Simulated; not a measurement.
A short materials screen. When phonons scatter at every half wavelength, the thermal conductivity falls to a floor that sound speeds and atom density alone fix.

The reference row is MgO. High-temperature limit of the Cahill–Pohl model. A layer 10 nm thick carries 1 GW/m².

Methods, by column: v_l, v_t, Young's modulus: PBE, elastic tensor, Hill average; volume per atom: PBE, relaxed cell; gap: PBE.

Started from generated or typed cells, with no claim that the phase is known: 6H-GaN. Runs started from generated or typed cells of the structure named: GaP; CdSiP2; AlAs; AlP; BP; MgO. No claim is made that these are known or stable phases: 6H-SiC. Spin–orbit coupling is left out unless named; it moves the gap of GaP, 6H-GaN by under 0.05 eV; no shift is given for CdSiP2, AlAs.

```
crystal                     v_l (km/s)  v_t (km/s)  V (Å³/atom)  Young's modulus (GPa)  E_g (eV)  measured κ near 300 K (W/(m·K))
--------------------------  ----------  ----------  -----------  ---------------------  --------  -------------------------------
4H-ZnS                            5.32        2.87        20.17                   85.5      2.05                                –
6H-SiC                           12.05        7.65        10.50                    432      2.02                                –
GaP (zinc blende)                 6.02        3.58        20.86                    126      1.58                                –
CdSiP2 (chalcopyrite)             5.72        3.19        21.67                    100      1.42                                –
AlAs (zinc blende)                5.78        3.33        23.50                  100.0      1.50                               98
AlP (zinc blende)                 7.94        4.51        20.88                    118      1.63                               90
6H-GaN                            7.24        4.18        11.76                    258      1.59                                –
BP (zinc blende)                 11.32        7.41        11.76                    364      1.25                                –
MgO (rock salt), reference        9.36        5.80         9.62                    278      4.46                                –
```

Definitions used: κ_min = k_B n^(2/3)(v_l + 2v_t)/2.48 = 0.5567 (v_l + 2v_t)/V^(2/3); drop = flux × thickness/κ_min; relative value = κ_min/κ_min,ref.

### Question
Work out κ_min, temperature drop and relative κ_min for CdSiP2.

### Answer

1. κ_min = 0.5567 × (5.72 + 2 × 3.19)/21.67^(2/3) = 0.867 W/(m·K)
2. temperature drop: 1 GW/m² × 10 nm/0.867 = 12 K
3. relative κ_min: 0.867/2.580 = 0.34

### Question
Rank all rows by relative κ_min, lowest first.

### Answer
The same steps for every row:

| crystal | κ_min (W/(m·K)) | temperature drop (K) | κ_min (relative) |
|---|---|---|---|
| 4H-ZnS | 0.831 | 12 | 0.32 |
| 6H-SiC | 3.175 | 3.1 | 1.23 |
| GaP (zinc blende) | 0.968 | 10 | 0.38 |
| CdSiP2 (chalcopyrite) | 0.867 | 12 | 0.34 |
| AlAs (zinc blende) | 0.844 | 12 | 0.33 |
| AlP (zinc blende) | 1.245 | 8.0 | 0.48 |
| 6H-GaN | 1.679 | 6.0 | 0.65 |
| BP (zinc blende) | 2.814 | 3.6 | 1.09 |
| MgO (rock salt), reference | 2.580 | 3.9 | 1.00 |

Ranking by relative κ_min, lowest first: 4H-ZnS (0.32 ± 0.014) ≈ AlAs (0.33 ± 0.015) ≈ CdSiP2 (0.34 ± 0.015), GaP (0.38 ± 0.017), AlP (0.48 ± 0.021), 6H-GaN (0.65 ± 0.029), MgO (1.00 ± 0.044), BP (1.09 ± 0.049), 6H-SiC (1.23 ± 0.055). The ± follows from allowances picked for this note (v_l 5 %, v_t 5 %, volume per atom 4 %), carried to first order and added in quadrature, each row's own inputs moving alone; ≈ joins neighbours closer than their two ± added in quadrature. 6 of the 8 others clearly beat the reference on this figure.

### Question
How does κ_min go with Young's modulus in this set, and what is the usual reason?

### Answer
κ_min rises with Young's modulus in these rows (rank correlation 0.98 over 9 rows). The usual reason: stiff bonds mean fast sound.

κ_min estimates the floor for disordered forms near or above the Debye temperature; it is no prediction for the crystal, which as a rule conducts more, and far more where bonds are stiff. Only crystals with gaps over 1.2 eV at this level were drawn, so that electrons carry little heat when undoped. Where several phases of a formula are at hand, those over 0.1 eV/atom above the lowest were not drawn (by r²SCAN where it compared them, else by the largest value; a layered or molecular lowest phase counts only with a dispersion term); other phases could lie lower still. Crystals of Pb, Bi, Tl or Hg, those whose gap spin–orbit coupling moves by over 0.3 eV, and those of Te, I or Sb with no such test at hand were not drawn. Rows were sampled with a lean to familiar crystals, related or not, whatever their agreement with measurement; tables with many equal figures were not kept. Limits of the draw: no hydrogen; for moduli and speeds, an anisotropy index under 2.5, no layered crystals; no unfamiliar magnets, and cubic perovskites only if shown or known to be stable. As a rule kept out of such tables: 4f compounds, open-shell compounds run without a Hubbard term, cells found unstable in the tests at hand, cells close to a higher symmetry, and runs set to a pressure or over 12 % in volume from the crystal's fullest run. A dash marks a value that is not given here.

A measured value of the kinds listed is shown where the reference table holds a checked lead value of that kind for the structure, not marked there as doubtful, approximate or recalled, whatever its agreement with ours; values from the Materials Project, the COD, web pages and sources after 2024 are not used, and direct gaps only where our runs find the gap direct. Measured values: AlAs κ near 300 K (lattice; room temperature; 300 K), AlP κ near 300 K (lattice; room temperature; 300 K), as given in Toher et al. 2017, arXiv:1611.05714. Differences from them hold thermal and zero-point effects unless the basis says static lattice.
